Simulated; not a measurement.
V₃Si, first-principles data

V₃Si (A15 (Cr3Si type), space group No. 223), a = b = c = 4.6489 Å, α = β = γ = 90.00°.

Space group Pm-3n (No. 223), A15 (Cr3Si type); conventional cell a = b = c = 4.6489 Å, α = β = γ = 90.00°.

Method: PBEsol (plane waves, PAW). Geometry: relaxed at this level of theory. Other levels are named where they apply.

Cell and energy:

Volume per atom: 12.56 Å³
Density: 5.98 g/cm³
Formation energy from the elements (no fitted shifts): -0.51 eV/atom

Electronic structure:

- Electronic character = metallic (no gap)
- Density of states at the Fermi level = 2.1 states/eV per atom (mean over ±0.08 eV)

Magnetism:

- Magnetic order: non-magnetic (starting moments vanished)

Mechanics:

Bulk modulus (Birch–Murnaghan fit): 206 GPa
Pressure derivative B′: 4.0
Elastic constants (relaxed ions, GPa): C11 = 318, C12 = 154, C44 = 83.4
Mechanical stability: stable (all eigenvalues of C positive)
Hill bulk and shear moduli: 208 and 82.8 GPa
Young's modulus: 219 GPa
Poisson's ratio: 0.32
Debye temperature from the elastic constants: 534 K

Phonons:

- Highest zone-centre frequency = 356 cm⁻¹
- Zone-centre stability = no imaginary mode at Γ

Measured values beside these (the calculation is for a static lattice, so differences also hold thermal and zero-point effects unless the basis says static lattice):

| quantity | measured | PBEsol | basis and source |
|---|---|---|---|
| a (Å) | 4.724 | 4.649 | temperature not stated; as given in arXiv:2309.11055 |
| B₀ (GPa) | 171 | 206 | room temperature; 300 K; as given in Z. W. Lu, Barry M. Klein, Physical Review Letters (1997), arXiv:cond-mat/9704251 |
| K_Hill (GPa) | 171 | 208 | room temperature; 300 K; as given in Z. W. Lu, Barry M. Klein, Physical Review Letters (1997), arXiv:cond-mat/9704251 |
| C44 (GPa) | 80.9 | 83.4 | room temperature; 300 K; as given in Z. W. Lu, Barry M. Klein, Physical Review Letters (1997), arXiv:cond-mat/9704251 |
| ΔH_f (eV/atom) | -0.48 | -0.51 | room temperature; 298 K; as given in Amanda Wang, Ryan Kingsbury, Matthew McDermott et al., Scientific Reports (2021), doi:10.1038/s41598-021-94550-5 |

The cell was relaxed with PBEsol under the symmetry of its start. The workflow began spin-polarised and lost its moments. As this level gives no gap, shear constants depend on the k-mesh and smearing (Fermi–Dirac, 0.1 eV here). As this level gives no gap, phonon frequencies hold no LO–TO term and depend on the k-mesh and smearing (Fermi–Dirac, 0.1 eV here). The references are the lowest solids computed at this level, not always the standard phases.

Potentials: the later of the program's two PAW sets.
